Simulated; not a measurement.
# CH3Al (triplet): inputs that go wrong at a displaced geometry (v2)

2 inputs are run for CH3Al (triplet) as typed; the log has to tell whether the result can be used and what must change.

Program: an electronic-structure code, Gaussian basis. Level of theory: the settings change from run to run. These are calculated values, not measurements.

29 further runs of the same task are left out: 6 for a known fault of the program, 7 that didn't finish, 16 set aside as unsound or not needed. Runs told in other sessions of the task aren't counted.

## Step 1: The geometry

The geometry is a PBE0/def2-TZVP stationary point (not a proven minimum) with its atoms shifted at random (size 0.100 Å).

5 atoms, charge 0, spin multiplicity 3.

Atoms are counted from 1 here; the program's logs count them from 0.

Bond lengths: Al1–C2 1.996 Å, C2–H3 1.024 Å, C2–H4 1.099 Å, C2–H5 1.236 Å. Angles: Al1–C2–H3 111.4°, Al1–C2–H4 107.3°, Al1–C2–H5 110.4°, H3–C2–H4 118.7°, H3–C2–H5 106.0°, H4–C2–H5 102.6°.

## Step 2: Input 1

in.yaml reads:

```yaml
crystal:
  periodic: [false, false, false]
  atoms:
    - {symbol: Al, position_ang: [0.052832, 0.002448, 0.739567]}
    - {symbol: C, position_ang: [-0.107787, 0.010822, -1.250045]}
    - {symbol: H, position_ang: [-1.086951, -0.021607, -1.546527]}
    - {symbol: H, position_ang: [0.530074, 0.822710, -1.626199]}
    - {symbol: H, position_ang: [0.427025, -0.995581, -1.729082]}
basis:
  gaussian: {orbitals: STO-3G}
magnetization: {spin_polarized: true, initial_magnetization: 3}
correlation: {method: ccsd, electrons: outside_noble_gas}
scf: {omitted_lower_state_checks: [cluster_reference]}
```

Command:

```bash
> dft run in.yaml --threads 1 --pin off --events-out ev --progress --plain --max-ram 2393MiB
```

What it wrote:

```text
Error: a molecule whose nuclei and cores have a total charge of 22 cannot have a net charge of 0 together with 3 unpaired electrons
```

It took 0.03 s on 1 thread of Arm Neoverse V1, shared host.

Diagnosis: The run was refused. The number of unpaired electrons doesn't fit the electron count. Cure: make charge and initial_magnetization agree.

## Step 3: Input 2

in.yaml reads:

```yaml
crystal:
  periodic: [false, false, false]
  atoms:
    - {symbol: Al, position_ang: [-0.107787, 0.060822, -1.200045]}
    - {symbol: C, position_ang: [-0.107787, 0.010822, -1.250045]}
    - {symbol: H, position_ang: [-1.086951, -0.021607, -1.546527]}
    - {symbol: H, position_ang: [0.530074, 0.822710, -1.626199]}
    - {symbol: H, position_ang: [0.427025, -0.995581, -1.729082]}
basis:
  gaussian: {orbitals: cc-pVDZ, fitting: {mean_field: def2-universal-jkfit}}
magnetization: {spin_polarized: false, initial_magnetization: 2}
hamiltonian: {pseudopotentials: {relativity: scalar}}
correlation: {method: bccd, electrons: valence, diis_vectors: 2}
scf: {lower_state_search: off}
```

Launched as before.

What it wrote:

```text
Functional definition: HF
  name "HF"
  cite "Fock, Z. Phys. 61, 126 (1930) doi:10.1007/BF01340294"
  parent pbe
  exchange = exact_x
  correlation = 0
these checks for a lower state are left out or cut short: stability, starts, cluster_reference, orbital_swaps, neighbouring_geometries, increment
257 factors; integrals over basis functions are off by at most 2.1e-1 eV
mean field evaluation 1: about 2911.9428 eV, gradient 9.3e1 eV
mean field evaluation 2: about 2908.5358 eV, gradient 7.5e0 eV
mean field evaluation 4: about 2908.3745 eV, gradient 5.8e-1 eV
mean field 2908.36898778 eV, 106.8805889375 hartree, gradient 1.3e-6 eV, S^2 2.000000; 0 other end points of the search recorded, 0 dependent functions left out
6 core orbitals not correlated: weight in the atoms' cores, before any rotation towards them, 0.582 or more for the frozen orbitals, at most 0.106 for the correlated occupied ones
reference 2908.36898778 eV, 106.8805889375 hartree; 6, 4 occupied and 35, 37 virtual orbitals, 257 factors
second order -2.66915309 eV of doubles, -0.06784885 eV of singles
cycle   1  -3.02902596 eV  change   -2.9e-1 eV  update   3.8e-2
cycle   2  -3.11747069 eV  change   -8.8e-2 eV  update   1.5e-2
cycle   3  -3.12151647 eV  change   -4.0e-3 eV  update   7.0e-3
cycle   4  -3.12023627 eV  change    1.3e-3 eV  update   3.5e-3
cycle   5  -3.11939986 eV  change    8.4e-4 eV  update   1.6e-3
cycle   6  -3.11894731 eV  change    4.5e-4 eV  update   6.1e-4
cycle   7  -3.11859839 eV  change    3.5e-4 eV  update   3.3e-4
cycle   8  -3.11857448 eV  change    2.4e-5 eV  update   1.4e-4
cycle   9  -3.11858891 eV  change   -1.4e-5 eV  update   6.7e-5
cycle  10  -3.11859575 eV  change   -6.8e-6 eV  update   4.1e-5
cycle  11  -3.11859248 eV  change    3.3e-6 eV  update   1.8e-5
cycle  12  -3.11858984 eV  change    2.6e-6 eV  update   1.1e-5
Total energy: 2905.25039794 eV, 106.7659828747 hartree
Relativity: scalar
Checks for a lower state left out: stability, starts, cluster_reference, orbital_swaps, neighbouring_geometries, increment
```

It took 0.75 s on 1 thread of Arm Neoverse V1, shared host.

What is wrong: The run converged, which proves nothing about the input. One atom lies on top of another. The shortest distance is 0.07 Å, against 1.02 Å in the geometry of step 1. Its energy belongs to another geometry. Cure: restore its position.

## Step 4: How the runs ended

```csv
input,level,ended,cause,time
1,CCSD on UHF/STO-3G,refused,the number of unpaired electrons doesn't fit the electron count,0.03 s
2,BCCD on ROHF/cc-pVDZ,converged,one atom lies on top of another,0.75 s
```

1 refused, 1 converged. The input that converges on a wrong geometry or spin is the dangerous one: no error points at it, so geometry and ⟨S²⟩ have to be checked.
